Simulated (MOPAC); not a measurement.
# PM3 run of C5H10 (SMILES C=C(C)CC)

Aim: the adiabatic ionisation energy of C5H10 at PM3, from 2 runs. 

The results are computed with MOPAC 23.2.5.

8 further runs of the same task are left out: 8 set aside as unsound or not needed.

**Measured values to compare with.**

From CRC Handbook of Chemistry and Physics, for the gas at 298.15 K: heat of formation -8.4 kcal/mol.

The runs below are set against these values where they give the same quantity.

## (1) Starting point

C5H10: 15 atoms, total charge 0, spin state singlet. As SMILES, `C=C(C)CC`. All atoms were displaced at random from a relaxed shape. The run starts from this shape.

Bond lengths: C1–C2 1.335 Å, C2–C3 1.517 Å, C2–C4 1.498 Å, C4–C5 1.497 Å, C1–H6 1.078 Å, C1–H7 1.074 Å, C3–H8 1.085 Å, C3–H9 1.102 Å, C3–H10 1.107 Å, C4–H11 1.076 Å, C4–H12 1.105 Å, C5–H13 1.105 Å, C5–H14 1.115 Å, C5–H15 1.088 Å. Some angles: C1–C2–C3 120.2°, C1–C2–C4 122.2°, C3–C2–C4 117.6°, C2–C4–C5 113.7°, C2–C1–H6 120.8°, C2–C1–H7 122.5°, C2–C3–H8 112.6°, C2–C3–H9 110.6°, C2–C3–H10 108.6°, C2–C4–H11 108.5°.

## (2) A geometry optimisation at PM3

The input, run.mop:

```
PM3 MULLIK CYCLES=300 GNORM=0.05 DISP EF PRECISE AUX(PRECISION=6) THREADS=1
C5H10

C     -0.785041 +1     0.399496 +1     1.710927 +1
C     -0.527954 +1     0.000755 +1     0.463181 +1
C     -1.444161 +1     0.413452 +1    -0.672868 +1
C      0.691952 +1    -0.796702 +1     0.116208 +1
C      1.637636 +1    -0.081352 +1    -0.797534 +1
H     -0.136551 +1     0.118988 +1     2.524635 +1
H     -1.645555 +1     0.991768 +1     1.962197 +1
H     -2.321769 +1     0.950566 +1    -0.327755 +1
H     -0.904840 +1     1.049119 +1    -1.393897 +1
H     -1.778207 +1    -0.497246 +1    -1.206265 +1
H      1.172415 +1    -1.100022 +1     1.030219 +1
H      0.329609 +1    -1.715374 +1    -0.379886 +1
H      2.011905 +1     0.851904 +1    -0.339342 +1
H      2.538754 +1    -0.706179 +1    -0.997643 +1
H      1.211482 +1     0.157998 +1    -1.769036 +1
```

Command:

```sh
$ mopac run.mop
```

run.out:

```text
MOPAC v23.2.5
PM3 CALCULATION RESULTS
[...]
 *  GNORM      - EXIT WHEN GRADIENT NORM DROPS BELOW 0.050
[...]
           Empirical Formula: C5 H10  =    15 atoms
      MOLECULAR POINT GROUP   :   C1
[...]
 CYCLE:     1 TIME:   0.002 TIME LEFT:  2.00D  GRAD.:    70.984 HEAT: -5.883067
[...]
 CYCLE:    81 TIME:   0.002 TIME LEFT:  2.00D  GRAD.:     0.046 HEAT: -7.933692
[...]
     SCF FIELD WAS ACHIEVED
[...]
                              SUM =         -7.93369 KCAL/MOL = FINAL HEAT OF FORMATION
          TOTAL ENERGY            =       -746.87286 EV
          ELECTRONIC ENERGY       =      -3066.46541 EV
          CORE-CORE REPULSION     =       2319.59255 EV
          COSMO AREA              =        127.96 SQUARE ANGSTROMS
          COSMO VOLUME            =        117.59 CUBIC ANGSTROMS
          GRADIENT NORM           =          0.04639          =       0.01198 PER ATOM
          IONIZATION POTENTIAL    =          9.855015 EV
          HOMO LUMO ENERGIES (EV) =         -9.855  1.122
          NO. OF FILLED LEVELS    =         15
          MOLECULAR WEIGHT        =         70.1340         POINT GROUP:  C1
[...]
                             CARTESIAN COORDINATES
   1    C       -0.673391310     0.485515591     1.647241368
   2    C       -0.541226976     0.014513118     0.407413414
   3    C       -1.536622969     0.305162464    -0.657571024
   4    C        0.621051765    -0.841973212     0.012299853
   5    C        1.711392216    -0.023672704    -0.647291187
   6    H        0.044431032     0.276103235     2.435144271
   7    H       -1.507155060     1.110088140     1.954823787
   8    H       -2.323344768     0.992817352    -0.320734037
   9    H       -1.049623625     0.758550427    -1.532271505
  10    H       -2.024650488    -0.620120310    -0.993236121
  11    H        1.029106127    -1.366090539     0.899559578
  12    H        0.274180339    -1.640343838    -0.673770079
  13    H        2.099090557     0.750258685     0.027838864
[...]
              NET ATOMIC CHARGES AND DIPOLE CONTRIBUTIONS
  ATOM NO.   TYPE          CHARGE      No. of ELECS.   s-Pop       p-Pop
    1          C          -0.171293        4.1713     1.18214     2.98915
    2          C          -0.115131        4.1151     1.19888     2.91625
    3          C          -0.070739        4.0707     1.12609     2.94465
    4          C          -0.057262        4.0573     1.14653     2.91073
    5          C          -0.106075        4.1061     1.13760     2.96848
    6          H           0.083060        0.9169     0.91694
    7          H           0.083183        0.9168     0.91682
    8          H           0.042664        0.9573     0.95734
    9          H           0.046368        0.9536     0.95363
   10          H           0.045168        0.9548     0.95483
   11          H           0.051769        0.9482     0.94823
   12          H           0.051638        0.9484     0.94836
[...]
 DIPOLE           X         Y         Z       TOTAL
 POINT-CHG.     0.038    -0.101    -0.298     0.317
 HYBRID         0.001     0.027    -0.007     0.028
 SUM            0.039    -0.074    -0.305     0.316
[...]
 * JOB ENDED NORMALLY *
[...]
```

Wall time 0.18 s (1 thread of Arm Neoverse V2, shared host).

Step by step:

```
step  energy from the first frame kept (eV)  largest force (eV/Å)
   0                                 0.0000                1.4404
   4                                -0.0749                0.2110
   8                                -0.0780                0.1198
  12                                -0.0787                0.0651
  16                                -0.0792                0.0520
  20                                -0.0799                0.0328
  24                                -0.0806                0.0311
  28                                -0.0815                0.0381
  32                                -0.0828                0.0441
  36                                -0.0847                0.0394
  40                                -0.0857                0.0189
  44                                -0.0862                0.0144
  48                                -0.0864                0.0161
  52                                -0.0873                0.0472
  56                                -0.0880                0.0284
  60                                -0.0882                0.0200
  64                                -0.0883                0.0132
  68                                -0.0885                0.0123
  72                                -0.0889                0.0094
  76                                -0.0889                0.0041
  80                                -0.0889                0.0009
```

After the run. Bond lengths: C1–C2 1.333 Å, C2–C3 1.486 Å, C2–C4 1.497 Å, C4–C5 1.514 Å, C1–H6 1.086 Å, C1–H7 1.086 Å, C3–H8 1.098 Å, C3–H9 1.099 Å, C3–H10 1.099 Å, C4–H11 1.108 Å, C4–H12 1.108 Å, C5–H13 1.098 Å, C5–H14 1.097 Å, C5–H15 1.098 Å. Some angles: C1–C2–C3 122.1°, C1–C2–C4 121.7°, C3–C2–C4 116.3°, C2–C4–C5 111.4°, C2–C1–H6 122.8°, C2–C1–H7 122.9°, C2–C3–H8 112.5°, C2–C3–H9 110.7°, C2–C3–H10 110.6°, C2–C4–H11 110.2°.

## (3) The doublet cation: a structure relaxation at PM3

The input, c5h10.mop:

```
PM3 UHF DISP GNORM=0.05 CHARGE=1 CYCLES=300 THREADS=1 AUX(PRECISION=6)
C5H10

C     -0.673391 1     0.485516 1     1.647241 1
C     -0.541227 1     0.014513 1     0.407413 1
C     -1.536623 1     0.305162 1    -0.657571 1
C      0.621052 1    -0.841973 1     0.012300 1
C      1.711392 1    -0.023673 1    -0.647291 1
H      0.044431 1     0.276103 1     2.435144 1
H     -1.507155 1     1.110088 1     1.954824 1
H     -2.323345 1     0.992817 1    -0.320734 1
H     -1.049624 1     0.758550 1    -1.532272 1
H     -2.024650 1    -0.620120 1    -0.993236 1
H      1.029106 1    -1.366091 1     0.899560 1
H      0.274180 1    -1.640344 1    -0.673770 1
H      2.099091 1     0.750259 1     0.027839 1
H      2.557035 1    -0.657210 1    -0.943584 1
H      1.347897 1     0.484018 1    -1.550939 1
```

Command:

```sh
$ mopac c5h10.mop
```

c5h10.out, shortened:

```text
MOPAC v23.2.5
PM3 CALCULATION RESULTS
[...]
 *  GNORM      - EXIT WHEN GRADIENT NORM DROPS BELOW 0.050
[...]
           Empirical Formula: C5 H10  =    15 atoms
      MOLECULAR POINT GROUP   :   C1
[...]
 CYCLE:     1 TIME:   0.005 TIME LEFT:  2.00D  GRAD.:   208.572 HEAT:  212.0327
[...]
 CYCLE:   295 TIME:   0.002 TIME LEFT:  2.00D  GRAD.:     0.075 HEAT:  204.5004
[...]
     SCF FIELD WAS ACHIEVED
[...]
                              SUM =        204.50044 KCAL/MOL = FINAL HEAT OF FORMATION
          TOTAL ENERGY            =       -737.66084 EV
          ELECTRONIC ENERGY       =      -3045.24018 EV
          CORE-CORE REPULSION     =       2307.57934 EV
          COSMO AREA              =        128.57 SQUARE ANGSTROMS
          COSMO VOLUME            =        117.95 CUBIC ANGSTROMS
          GRADIENT NORM           =          0.07518          =       0.01941 PER ATOM
          IONIZATION POTENTIAL    =         16.500239 EV
          ALPHA SOMO LUMO (EV)    =        -16.500 -6.997
          BETA  SOMO LUMO (EV)    =        -16.858 -8.415
          NO. OF ALPHA ELECTRONS  =         15
          NO. OF BETA  ELECTRONS  =         14
          MOLECULAR WEIGHT        =         70.1340         POINT GROUP:  C1
[...]
                             CARTESIAN COORDINATES
[...]
              NET ATOMIC CHARGES AND DIPOLE CONTRIBUTIONS
  ATOM NO.   TYPE          CHARGE      No. of ELECS.   s-Pop       p-Pop
    1          C           0.079850        3.9202     1.22980     2.69036
    2          C           0.253121        3.7469     1.23988     2.50700
    3          C          -0.178174        4.1782     1.14072     3.03745
    4          C          -0.152642        4.1526     1.16445     2.98819
    5          C          -0.099825        4.0998     1.13778     2.96205
    6          H           0.133976        0.8660     0.86602
    7          H           0.132578        0.8674     0.86742
    8          H           0.104060        0.8959     0.89594
    9          H           0.137726        0.8623     0.86227
   10          H           0.144010        0.8560     0.85599
   11          H           0.123076        0.8769     0.87692
   12          H           0.109878        0.8901     0.89012
[...]
                    (S**2)  =    0.758880
[...]
 * JOB ENDED NORMALLY *
[...]
```

It took 0.66 s on 1 thread of Arm Neoverse V2, shared host.

Step by step:

```
step  energy from the first frame kept (eV)  largest force (eV/Å)
   0                                 0.0000                6.9601
  12                                -0.2930                0.0437
  24                                -0.2983                0.1405
  36                                -0.3188                0.0591
  48                                -0.3226                0.0102
  60                                -0.3238                0.0126
  72                                -0.3239                0.0638
  84                                -0.3245                0.0045
  96                                -0.3250                0.0166
 108                                -0.3252                0.0069
 120                                -0.3253                0.0062
 132                                -0.3256                0.0948
 144                                -0.3261                0.0253
 156                                -0.3264                0.0138
 168                                -0.3266                0.0026
 180                                -0.3266                0.0021
 192                                -0.3266                0.0030
 204                                -0.3266                0.0011
 216                                -0.3266                0.0023
 228                                -0.3266                0.0015
 240                                -0.3266                0.0012
 252                                -0.3266                0.0021
 264                                -0.3266                0.0017
 276                                -0.3266                0.0012
 288                                -0.3266                0.0011
 294                                -0.3266                0.0013
```

After the run. Bond lengths: C1–C2 1.417 Å, C2–C3 1.454 Å, C2–C4 1.475 Å, C4–C5 1.522 Å, C1–H6 1.092 Å, C1–H7 1.091 Å, C3–H8 1.100 Å, C3–H9 1.107 Å, C3–H10 1.109 Å, C4–H11 1.115 Å, C4–H12 1.111 Å, C5–H13 1.098 Å, C5–H14 1.099 Å, C5–H15 1.098 Å. Some angles: C1–C2–C3 119.9°, C1–C2–C4 120.3°, C3–C2–C4 119.8°, C2–C4–C5 112.0°, C2–C1–H6 122.0°, C2–C1–H7 121.9°, C2–C3–H8 114.7°, C2–C3–H9 110.9°, C2–C3–H10 110.1°, C2–C4–H11 108.6°.

## (4) What came out

Level: PM3.

| quantity | value |
| --- | --- |
| run 1, PM3: total energy at the end | -27.44707 Eh |
| run 1, PM3: dipole moment | 0.32 D |
| run 1, PM3: HOMO energy | -9.86 eV |
| run 1, PM3: LUMO energy | 1.12 eV |
| run 1, PM3: HOMO–LUMO gap | 10.98 eV |
| run 1, PM3: heat of formation | -7.9 kcal/mol |
| doublet cation: total energy at the end | -27.10854 Eh |
| doublet cation: HOMO energy (over α and β) | -16.50 eV |
| doublet cation: LUMO energy (over α and β) | -8.41 eV |
| doublet cation: heat of formation | 204.5 kcal/mol |
| doublet cation: ⟨S²⟩ | 0.759 |
| adiabatic ionisation energy (to the doublet cation, no zero-point term) | 9.212 eV |

In words: The adiabatic ionisation energy (to the doublet cation, no zero-point term) is 9.21 eV (212 kcal/mol). The optimisation (run 1, PM3) took 80 steps and changed the energy by -0.089 eV. Mulliken charges (run 1, PM3) run from -0.34 on C1 to +0.17 on H7. The measured heat of formation at 298 K is -8.4 kcal/mol (CRC Handbook of Chemistry and Physics); the method is off by +0.5 kcal/mol. The optimisation (doublet cation) took 294 steps and changed the energy by -0.327 eV.
